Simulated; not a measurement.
**NO (doublet): B2PLYP, RPA-PBE over a scan of the distance N1–O2, 6-31G**

How well do these functionals follow the top wave-function level for NO (doublet) over a scan of the distance N1–O2?

Computed with an electronic-structure code, Gaussian basis. Level: 6-31G, all electrons in the functionals, frozen cores in the correlation of double hybrids and RPA.

Plan: B2PLYP, RPA-PBE, at 0.917 Å; 1.043 Å; 1.140 Å; 1.268 Å; 1.387 Å; 1.601 Å; 1.798 Å; 2.088 Å; 2.498 Å; 3.034 Å; 3.823 Å.

38 further runs of the same task are left out: 7 for a known fault of the program, 20 that didn't finish, 11 set aside as unsound or not needed.

## (1) The geometry

The geometry derives from a PBE0/def2-TZVP stationary point (not a proven minimum). One bond is set to the value named and the two fragments are kept rigid.

2 atoms, charge 0, spin multiplicity 2.

Atoms are counted from 1 here; the program's logs count them from 0.

Bond lengths: N1–O2 1.140 Å.

No dispersion term is added.

The geometry shown and the zero of energy belong to the point 1.140 Å. The yardstick, FCI, and other wave-function levels (R restricted, U unrestricted, valence and pair active spaces) come from earlier runs.

## (2) B2PLYP, 0.917 Å

in.yaml

```yaml
crystal:
  periodic: [false, false, false]
  atoms:
    - {symbol: N, position_ang: [0.000000, 0.000000, 0.000000]}
    - {symbol: O, position_ang: [0.000000, 0.000000, 0.917000]}
basis:
  gaussian: {orbitals: 6-31G}
magnetization: {spin_polarized: true, initial_magnetization: 1}
hamiltonian: {xc: {name: B2PLYP}}
correlation: {electrons: outside_noble_gas}
```

Run with:

```bash
dft run in.yaml --threads 1 --pin off --events-out ev --progress --plain --max-ram 2393MiB
```

Log:

```text
Functional definition: B2PLYP
  name "B2PLYP"
  cite "Grimme, J. Chem. Phys. 124, 034108 (2006) doi:10.1063/1.2148954"
  cite "Becke, Phys. Rev. A 38, 3098 (1988) doi:10.1103/PhysRevA.38.3098"
  cite "Lee, Yang & Parr, Phys. Rev. B 37, 785 (1988) doi:10.1103/PhysRevB.37.785"
  parameter a = 0.53
  parameter c = 0.27
  exchange = (1 - a)*b88_x + a*exact_x
  correlation = (1 - c)*lyp_c + c*(mp2_os + mp2_ss)
213 factors; integrals over basis functions are off by at most 7.5e-5 eV
mean field evaluation 1: about -3520.3030 eV, gradient 1.0e1 eV
mean field evaluation 2: about -3520.3222 eV, gradient 1.0e1 eV
mean field evaluation 4: about -3520.7635 eV, gradient 1.4e0 eV
mean field evaluation 8: about -3520.7693 eV, gradient 3.5e-2 eV
mean field evaluation 16: about -3520.7693 eV, gradient 4.5e-6 eV
mean field -3520.76928193 eV, -129.3858846477 hartree, gradient 4.5e-6 eV, S^2 0.751986; 0 other end points of the search recorded, 0 dependent functions left out
2 core orbitals not correlated: weight in the atoms' cores, before any rotation towards them, 1.000 or more for the frozen orbitals, at most 0.000 for the correlated occupied ones
reference -3520.76933859 eV, -129.3858867300 hartree; 6, 5 occupied and 10, 11 virtual orbitals, 213 factors
second order -5.94150427 eV of doubles, -0.00000000 eV of singles
Total energy: -3522.37354474 eV, -129.4448402187 hartree
```

Wall time 0.33 s (1 thread of Arm Neoverse V2, shared host).

From the report: ⟨S²⟩ of the determinant 0.752 (pure doublet: 0.75).

## (3) B2PLYP, 1.043 Å

Edit in.yaml of step 2 so:

```diff
@@ -4,3 +4,3 @@
     - {symbol: N, position_ang: [0.000000, 0.000000, 0.000000]}
-    - {symbol: O, position_ang: [0.000000, 0.000000, 0.917000]}
+    - {symbol: O, position_ang: [0.000000, 0.000000, 1.043000]}
 basis:
```

Same command.

Log, shortened:

```text
Functional definition: B2PLYP
  name "B2PLYP"
  cite "Grimme, J. Chem. Phys. 124, 034108 (2006) doi:10.1063/1.2148954"
  cite "Becke, Phys. Rev. A 38, 3098 (1988) doi:10.1103/PhysRevA.38.3098"
  cite "Lee, Yang & Parr, Phys. Rev. B 37, 785 (1988) doi:10.1103/PhysRevB.37.785"
[...]
212 factors; integrals over basis functions are off by at most 1.2e-4 eV
[...]
mean field -3525.92625927 eV, -129.5754000696 hartree, gradient 4.0e-6 eV, S^2 0.753384; 0 other end points of the search recorded, 0 dependent functions left out
2 core orbitals not correlated: weight in the atoms' cores, before any rotation towards them, 1.000 or more for the frozen orbitals, at most 0.000 for the correlated occupied ones
reference -3525.92631233 eV, -129.5754020195 hartree; 6, 5 occupied and 10, 11 virtual orbitals, 212 factors
second order -7.01327038 eV of doubles, -0.00000000 eV of singles
Total energy: -3527.81989533 eV, -129.6449899113 hartree
```

It took 0.33 s on 1 thread of Arm Neoverse V2, shared host.

From the report: ⟨S²⟩ of the determinant 0.753 (pure doublet: 0.75).

## (4) B2PLYP, 1.140 Å

Edit in.yaml of step 3 so:

```diff
@@ -4,3 +4,3 @@
     - {symbol: N, position_ang: [0.000000, 0.000000, 0.000000]}
-    - {symbol: O, position_ang: [0.000000, 0.000000, 1.043000]}
+    - {symbol: O, position_ang: [0.000000, 0.000000, 1.139769]}
 basis:
```

The command is unchanged.

Log, shortened:

```text
Functional definition: B2PLYP
  name "B2PLYP"
  cite "Grimme, J. Chem. Phys. 124, 034108 (2006) doi:10.1063/1.2148954"
  cite "Becke, Phys. Rev. A 38, 3098 (1988) doi:10.1103/PhysRevA.38.3098"
  cite "Lee, Yang & Parr, Phys. Rev. B 37, 785 (1988) doi:10.1103/PhysRevB.37.785"
[...]
212 factors; integrals over basis functions are off by at most 8.3e-5 eV
[...]
mean field -3526.94357878 eV, -129.6127858719 hartree, gradient 2.3e-6 eV, S^2 0.755050; 0 other end points of the search recorded, 0 dependent functions left out
2 core orbitals not correlated: weight in the atoms' cores, before any rotation towards them, 1.000 or more for the frozen orbitals, at most 0.000 for the correlated occupied ones
reference -3526.94363064 eV, -129.6127877778 hartree; 6, 5 occupied and 10, 11 virtual orbitals, 212 factors
second order -8.00284931 eV of doubles, -0.00000000 eV of singles
Total energy: -3529.10439996 eV, -129.6921945855 hartree
```

Wall time 0.36 s (1 thread of Arm Neoverse V2, shared host).

From the report: ⟨S²⟩ of the determinant 0.755 (pure doublet: 0.75).

## (5) B2PLYP, 1.268 Å

Edit in.yaml of step 4 so:

```diff
@@ -4,3 +4,3 @@
     - {symbol: N, position_ang: [0.000000, 0.000000, 0.000000]}
-    - {symbol: O, position_ang: [0.000000, 0.000000, 1.139769]}
+    - {symbol: O, position_ang: [0.000000, 0.000000, 1.268000]}
 basis:
```

Same command.

Log, shortened:

```text
Functional definition: B2PLYP
  name "B2PLYP"
  cite "Grimme, J. Chem. Phys. 124, 034108 (2006) doi:10.1063/1.2148954"
  cite "Becke, Phys. Rev. A 38, 3098 (1988) doi:10.1103/PhysRevA.38.3098"
  cite "Lee, Yang & Parr, Phys. Rev. B 37, 785 (1988) doi:10.1103/PhysRevB.37.785"
[...]
212 factors; integrals over basis functions are off by at most 8.9e-5 eV
[...]
mean field -3526.52485852 eV, -129.5973981861 hartree, gradient 9.8e-6 eV, S^2 0.803302; 2 other end points of the search recorded, 0 dependent functions left out
2 core orbitals not correlated: weight in the atoms' cores, before any rotation towards them, 1.000 or more for the frozen orbitals, at most 0.000 for the correlated occupied ones
reference -3526.52490997 eV, -129.5974000770 hartree; 6, 5 occupied and 10, 11 virtual orbitals, 212 factors
second order -9.25043533 eV of doubles, -0.00000000 eV of singles
Total energy: -3529.02252751 eV, -129.6891858286 hartree
```

Run time: 0.48 s. Hardware: 1 thread of Arm Neoverse V2, shared host.

From the report: ⟨S²⟩ of the determinant 0.803 (pure doublet: 0.75).

From 1.140 Å: +7.9 kJ/mol.

## (6) B2PLYP, 1.387 Å

Edit in.yaml of step 5 so:

```diff
@@ -4,3 +4,3 @@
     - {symbol: N, position_ang: [0.000000, 0.000000, 0.000000]}
-    - {symbol: O, position_ang: [0.000000, 0.000000, 1.268000]}
+    - {symbol: O, position_ang: [0.000000, 0.000000, 1.387000]}
 basis:
```

Launched as before.

Log, shortened:

```text
Functional definition: B2PLYP
  name "B2PLYP"
  cite "Grimme, J. Chem. Phys. 124, 034108 (2006) doi:10.1063/1.2148954"
  cite "Becke, Phys. Rev. A 38, 3098 (1988) doi:10.1103/PhysRevA.38.3098"
  cite "Lee, Yang & Parr, Phys. Rev. B 37, 785 (1988) doi:10.1103/PhysRevB.37.785"
[...]
210 factors; integrals over basis functions are off by at most 9.2e-5 eV
[...]
mean field -3525.66515611 eV, -129.5658047054 hartree, gradient 9.9e-6 eV, S^2 1.227917; 2 other end points of the search recorded, 0 dependent functions left out
2 core orbitals not correlated: weight in the atoms' cores, before any rotation towards them, 1.000 or more for the frozen orbitals, at most 0.000 for the correlated occupied ones
reference -3525.66520868 eV, -129.5658066372 hartree; 6, 5 occupied and 10, 11 virtual orbitals, 210 factors
second order -7.61278324 eV of doubles, -0.00000000 eV of singles
Total energy: -3527.72066015 eV, -129.6413430856 hartree
```

It took 0.66 s on 1 thread of Arm Neoverse V2, shared host.

From the report: ⟨S²⟩ of the determinant 1.228 (pure doublet: 0.75).

From 1.140 Å: +133.5 kJ/mol.

## (7) B2PLYP, 1.601 Å

Edit in.yaml of step 6 so:

```diff
@@ -4,3 +4,3 @@
     - {symbol: N, position_ang: [0.000000, 0.000000, 0.000000]}
-    - {symbol: O, position_ang: [0.000000, 0.000000, 1.387000]}
+    - {symbol: O, position_ang: [0.000000, 0.000000, 1.601000]}
 basis:
```

The command is unchanged.

Log, shortened:

```text
Functional definition: B2PLYP
  name "B2PLYP"
  cite "Grimme, J. Chem. Phys. 124, 034108 (2006) doi:10.1063/1.2148954"
  cite "Becke, Phys. Rev. A 38, 3098 (1988) doi:10.1103/PhysRevA.38.3098"
  cite "Lee, Yang & Parr, Phys. Rev. B 37, 785 (1988) doi:10.1103/PhysRevB.37.785"
[...]
210 factors; integrals over basis functions are off by at most 9.5e-5 eV
[...]
mean field -3524.50843496 eV, -129.5232959871 hartree, gradient 9.9e-6 eV, S^2 1.689060; 5 other end points of the search recorded, 0 dependent functions left out
2 core orbitals not correlated: weight in the atoms' cores, before any rotation towards them, 1.000 or more for the frozen orbitals, at most 0.000 for the correlated occupied ones
reference -3524.50849020 eV, -129.5232980170 hartree; 6, 5 occupied and 10, 11 virtual orbitals, 210 factors
second order -5.81243409 eV of doubles, -0.00000000 eV of singles
Total energy: -3526.07784740 eV, -129.5809708305 hartree
```

Wall time 0.93 s (1 thread of Arm Neoverse V2, shared host).

From the report: ⟨S²⟩ of the determinant 1.689 (pure doublet: 0.75). The determinant is far from a pure spin state, so its energy mixes those of several spin states (harmless only where they are near-degenerate, as at dissociation).

From 1.140 Å: +292.0 kJ/mol.

## (8) B2PLYP, 1.798 Å

Edit in.yaml of step 7 so:

```diff
@@ -4,3 +4,3 @@
     - {symbol: N, position_ang: [0.000000, 0.000000, 0.000000]}
-    - {symbol: O, position_ang: [0.000000, 0.000000, 1.601000]}
+    - {symbol: O, position_ang: [0.000000, 0.000000, 1.798000]}
 basis:
```

Launched as before.

Log, shortened:

```text
Functional definition: B2PLYP
  name "B2PLYP"
  cite "Grimme, J. Chem. Phys. 124, 034108 (2006) doi:10.1063/1.2148954"
  cite "Becke, Phys. Rev. A 38, 3098 (1988) doi:10.1103/PhysRevA.38.3098"
  cite "Lee, Yang & Parr, Phys. Rev. B 37, 785 (1988) doi:10.1103/PhysRevB.37.785"
[...]
207 factors; integrals over basis functions are off by at most 1.6e-4 eV
[...]
mean field -3523.98747813 eV, -129.5041511767 hartree, gradient 1.7e-6 eV, S^2 2.143941; 5 other end points of the search recorded, 0 dependent functions left out
2 core orbitals not correlated: weight in the atoms' cores, before any rotation towards them, 1.000 or more for the frozen orbitals, at most 0.000 for the correlated occupied ones
reference -3523.98753751 eV, -129.5041533591 hartree; 6, 5 occupied and 10, 11 virtual orbitals, 207 factors
second order -4.12281302 eV of doubles, -0.00000000 eV of singles
Total energy: -3525.10069703 eV, -129.5450612167 hartree
```

Wall time 1.4 s (1 thread of Arm Neoverse V2, shared host).

From the report: ⟨S²⟩ of the determinant 2.144 (pure doublet: 0.75). The determinant is far from a pure spin state, so its energy mixes those of several spin states (harmless only where they are near-degenerate, as at dissociation).

From 1.140 Å: +386.3 kJ/mol.

## (9) B2PLYP, 2.088 Å

Edit in.yaml of step 8 so:

```diff
@@ -4,3 +4,3 @@
     - {symbol: N, position_ang: [0.000000, 0.000000, 0.000000]}
-    - {symbol: O, position_ang: [0.000000, 0.000000, 1.798000]}
+    - {symbol: O, position_ang: [0.000000, 0.000000, 2.088000]}
 basis:
```

The command is unchanged.

Log, shortened:

```text
Functional definition: B2PLYP
  name "B2PLYP"
  cite "Grimme, J. Chem. Phys. 124, 034108 (2006) doi:10.1063/1.2148954"
  cite "Becke, Phys. Rev. A 38, 3098 (1988) doi:10.1103/PhysRevA.38.3098"
  cite "Lee, Yang & Parr, Phys. Rev. B 37, 785 (1988) doi:10.1103/PhysRevB.37.785"
[...]
207 factors; integrals over basis functions are off by at most 2.1e-4 eV
[...]
mean field -3523.78745272 eV, -129.4968003785 hartree, gradient 6.3e-7 eV, S^2 2.527923; 3 other end points of the search recorded, 0 dependent functions left out
2 core orbitals not correlated: weight in the atoms' cores, before any rotation towards them, 1.000 or more for the frozen orbitals, at most 0.000 for the correlated occupied ones
reference -3523.78751685 eV, -129.4968027352 hartree; 6, 5 occupied and 10, 11 virtual orbitals, 207 factors
second order -2.98582138 eV of doubles, -0.00000000 eV of singles
Total energy: -3524.59368862 eV, -129.5264290014 hartree
```

Wall time 0.6 s (1 thread of Arm Neoverse V2, shared host).

From the report: ⟨S²⟩ of the determinant 2.528 (pure doublet: 0.75). The determinant is far from a pure spin state, so its energy mixes those of several spin states (harmless only where they are near-degenerate, as at dissociation).

From 1.140 Å: +435.2 kJ/mol.

## (10) B2PLYP, 2.498 Å

Edit in.yaml of step 9 so:

```diff
@@ -4,3 +4,3 @@
     - {symbol: N, position_ang: [0.000000, 0.000000, 0.000000]}
-    - {symbol: O, position_ang: [0.000000, 0.000000, 2.088000]}
+    - {symbol: O, position_ang: [0.000000, 0.000000, 2.498000]}
 basis:
```

Launched as before.

Log, shortened:

```text
Functional definition: B2PLYP
  name "B2PLYP"
  cite "Grimme, J. Chem. Phys. 124, 034108 (2006) doi:10.1063/1.2148954"
  cite "Becke, Phys. Rev. A 38, 3098 (1988) doi:10.1103/PhysRevA.38.3098"
  cite "Lee, Yang & Parr, Phys. Rev. B 37, 785 (1988) doi:10.1103/PhysRevB.37.785"
[...]
207 factors; integrals over basis functions are off by at most 2.5e-4 eV
[...]
mean field -3523.70924053 eV, -129.4939261337 hartree, gradient 2.2e-6 eV, S^2 2.698505; 3 other end points of the search recorded, 0 dependent functions left out
2 core orbitals not correlated: weight in the atoms' cores, before any rotation towards them, 1.000 or more for the frozen orbitals, at most 0.000 for the correlated occupied ones
reference -3523.70930696 eV, -129.4939285749 hartree; 6, 5 occupied and 10, 11 virtual orbitals, 207 factors
second order -2.59675245 eV of doubles, -0.00000000 eV of singles
Total energy: -3524.41043012 eV, -129.5196943759 hartree
```

Wall time 0.6 s (1 thread of Arm Neoverse V2, shared host).

From the report: ⟨S²⟩ of the determinant 2.699 (pure doublet: 0.75). The determinant is far from a pure spin state, so its energy mixes those of several spin states (harmless only where they are near-degenerate, as at dissociation).

From 1.140 Å: +452.9 kJ/mol.

## (11) B2PLYP, 3.034 Å

Edit in.yaml of step 10 so:

```diff
@@ -4,3 +4,3 @@
     - {symbol: N, position_ang: [0.000000, 0.000000, 0.000000]}
-    - {symbol: O, position_ang: [0.000000, 0.000000, 2.498000]}
+    - {symbol: O, position_ang: [0.000000, 0.000000, 3.034000]}
 basis:
```

Same command.

Log, shortened:

```text
Functional definition: B2PLYP
  name "B2PLYP"
  cite "Grimme, J. Chem. Phys. 124, 034108 (2006) doi:10.1063/1.2148954"
  cite "Becke, Phys. Rev. A 38, 3098 (1988) doi:10.1103/PhysRevA.38.3098"
  cite "Lee, Yang & Parr, Phys. Rev. B 37, 785 (1988) doi:10.1103/PhysRevB.37.785"
[...]
210 factors; integrals over basis functions are off by at most 1.0e-4 eV
[...]
mean field -3523.66416183 eV, -129.4922695221 hartree, gradient 3.8e-6 eV, S^2 2.746141; 3 other end points of the search recorded, 0 dependent functions left out
2 core orbitals not correlated: weight in the atoms' cores, before any rotation towards them, 1.000 or more for the frozen orbitals, at most 0.000 for the correlated occupied ones
reference -3523.66423223 eV, -129.4922721092 hartree; 6, 5 occupied and 10, 11 virtual orbitals, 210 factors
second order -2.50359240 eV of doubles, -0.00000000 eV of singles
Total energy: -3524.34020218 eV, -129.5171135466 hartree
```

Wall time 1.8 s (1 thread of Arm Neoverse V2, shared host).

From the report: ⟨S²⟩ of the determinant 2.746 (pure doublet: 0.75). The determinant is far from a pure spin state, so its energy mixes those of several spin states (harmless only where they are near-degenerate, as at dissociation).

From 1.140 Å: +459.7 kJ/mol.

## (12) B2PLYP, 3.823 Å

Edit in.yaml of step 11 so:

```diff
@@ -4,3 +4,3 @@
     - {symbol: N, position_ang: [0.000000, 0.000000, 0.000000]}
-    - {symbol: O, position_ang: [0.000000, 0.000000, 3.034000]}
+    - {symbol: O, position_ang: [0.000000, 0.000000, 3.823000]}
 basis:
```

Launched as before.

Log, shortened:

```text
Functional definition: B2PLYP
  name "B2PLYP"
  cite "Grimme, J. Chem. Phys. 124, 034108 (2006) doi:10.1063/1.2148954"
  cite "Becke, Phys. Rev. A 38, 3098 (1988) doi:10.1103/PhysRevA.38.3098"
  cite "Lee, Yang & Parr, Phys. Rev. B 37, 785 (1988) doi:10.1103/PhysRevB.37.785"
[...]
207 factors; integrals over basis functions are off by at most 2.5e-4 eV
[...]
mean field -3523.64298264 eV, -129.4914912012 hartree, gradient 6.5e-11 eV, S^2 2.754542; 3 other end points of the search recorded, 0 dependent functions left out
2 core orbitals not correlated: weight in the atoms' cores, before any rotation towards them, 1.000 or more for the frozen orbitals, at most 0.000 for the correlated occupied ones
reference -3523.64305937 eV, -129.4914940207 hartree; 6, 5 occupied and 10, 11 virtual orbitals, 207 factors
second order -2.48390096 eV of doubles, -0.00000000 eV of singles
Total energy: -3524.31371262 eV, -129.5161400733 hartree
```

It took 3.5 s on 1 thread of Arm Neoverse V2, shared host.

From the report: ⟨S²⟩ of the determinant 2.755 (pure doublet: 0.75). The determinant is far from a pure spin state, so its energy mixes those of several spin states (harmless only where they are near-degenerate, as at dissociation).

From 1.140 Å: +462.2 kJ/mol.

## (13) RPA-PBE, 0.917 Å

in.yaml

```yaml
crystal:
  periodic: [false, false, false]
  atoms:
    - {symbol: N, position_ang: [0.000000, 0.000000, 0.000000]}
    - {symbol: O, position_ang: [0.000000, 0.000000, 0.917000]}
basis:
  gaussian: {orbitals: 6-31G}
magnetization: {spin_polarized: true, initial_magnetization: 1}
hamiltonian: {xc: {name: PBE}}
correlation: {method: rpa, electrons: outside_noble_gas}
```

Launched as before.

Log, shortened:

```text
Functional definition: PBE
  name "PBE"
  cite "Perdew, Burke & Ernzerhof, Phys. Rev. Lett. 77, 3865 (1996) doi:10.1103/PhysRevLett.77.3865"
  parent pbe
[...]
213 factors; integrals over basis functions are off by at most 7.5e-5 eV
[...]
mean field -3522.57473859 eV, -129.4522339562 hartree, gradient 1.0e-6 eV, S^2 0.750461; 2 other end points of the search recorded, 0 dependent functions left out
2 core orbitals not correlated: weight in the atoms' cores, before any rotation towards them, 1.000 or more for the frozen orbitals, at most 0.000 for the correlated occupied ones
reference -3508.99403624 eV, -128.9531523503 hartree; 6, 5 occupied and 10, 11 virtual orbitals, 213 factors
Total energy: -3516.39628394 eV, -129.2251799358 hartree
```

It took 0.51 s on 1 thread of Arm Neoverse V2, shared host.

From the report: ⟨S²⟩ of the determinant 0.750 (pure doublet: 0.75).

## (14) RPA-PBE, 1.043 Å

Edit in.yaml of step 13 so:

```diff
@@ -4,3 +4,3 @@
     - {symbol: N, position_ang: [0.000000, 0.000000, 0.000000]}
-    - {symbol: O, position_ang: [0.000000, 0.000000, 0.917000]}
+    - {symbol: O, position_ang: [0.000000, 0.000000, 1.043000]}
 basis:
```

The command is unchanged.

Log, shortened:

```text
Functional definition: PBE
  name "PBE"
  cite "Perdew, Burke & Ernzerhof, Phys. Rev. Lett. 77, 3865 (1996) doi:10.1103/PhysRevLett.77.3865"
  parent pbe
[...]
212 factors; integrals over basis functions are off by at most 1.2e-4 eV
[...]
mean field -3528.07252865 eV, -129.6542740146 hartree, gradient 6.9e-6 eV, S^2 0.750767; 2 other end points of the search recorded, 0 dependent functions left out
2 core orbitals not correlated: weight in the atoms' cores, before any rotation towards them, 1.000 or more for the frozen orbitals, at most 0.000 for the correlated occupied ones
reference -3513.86513015 eV, -129.1321617498 hartree; 6, 5 occupied and 10, 11 virtual orbitals, 212 factors
Total energy: -3522.13568594 eV, -129.4360990689 hartree
```

Wall time 0.48 s (1 thread of Arm Neoverse V2, shared host).

From the report: ⟨S²⟩ of the determinant 0.751 (pure doublet: 0.75).

## (15) RPA-PBE, 1.140 Å

Edit in.yaml of step 14 so:

```diff
@@ -4,3 +4,3 @@
     - {symbol: N, position_ang: [0.000000, 0.000000, 0.000000]}
-    - {symbol: O, position_ang: [0.000000, 0.000000, 1.043000]}
+    - {symbol: O, position_ang: [0.000000, 0.000000, 1.139769]}
 basis:
```

The command is unchanged.

Log, shortened:

```text
Functional definition: PBE
  name "PBE"
  cite "Perdew, Burke & Ernzerhof, Phys. Rev. Lett. 77, 3865 (1996) doi:10.1103/PhysRevLett.77.3865"
  parent pbe
[...]
212 factors; integrals over basis functions are off by at most 8.3e-5 eV
[...]
mean field -3529.38861784 eV, -129.7026394000 hartree, gradient 1.4e-6 eV, S^2 0.751040; 2 other end points of the search recorded, 0 dependent functions left out
2 core orbitals not correlated: weight in the atoms' cores, before any rotation towards them, 1.000 or more for the frozen orbitals, at most 0.000 for the correlated occupied ones
reference -3514.60442876 eV, -129.1593304726 hartree; 6, 5 occupied and 10, 11 virtual orbitals, 212 factors
Total energy: -3523.59338150 eV, -129.4896683929 hartree
```

Run time: 0.48 s. Hardware: 1 thread of Arm Neoverse V2, shared host.

From the report: ⟨S²⟩ of the determinant 0.751 (pure doublet: 0.75).

[end of part 1 of 2]
